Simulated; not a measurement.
According to plane-wave PAW PBEsol, LuIr2 in the cubic Laves (MgCu2 type) structure (Fd-3m) relaxes to a = 7.426 Å. Its formation energy from the elements is -0.78 eV/atom, with no fitted shifts.

Electronic character: metallic (no gap). Gap from PBEsol with spin–orbit coupling: none (metallic).

An equation-of-state fit gives a bulk modulus of 228 GPa. Bader charges are Ir -0.79, Lu +1.59 e.

Measured, for comparison: ΔH_f (eV/atom) -0.74 [room temperature; 298 K; as given in Amanda Wang, Ryan Kingsbury, Matthew McDermott et al., Scientific Reports (2021), doi:10.1038/s41598-021-94550-5] against -0.78. The calculation is for a static lattice.

The workflow started from an entry of the Crystallography Open Database (COD). Whether it is the stable phase at ambient conditions was not checked. The PBEsol relaxation kept the symmetry of its start; whether a distortion lowers the energy is not shown. No spin polarisation was allowed. The references are the lowest solids computed at this level, not always the standard phases. Spin–orbit coupling is left out wherever it is not named.

Potentials: the later of the program's two PAW sets.
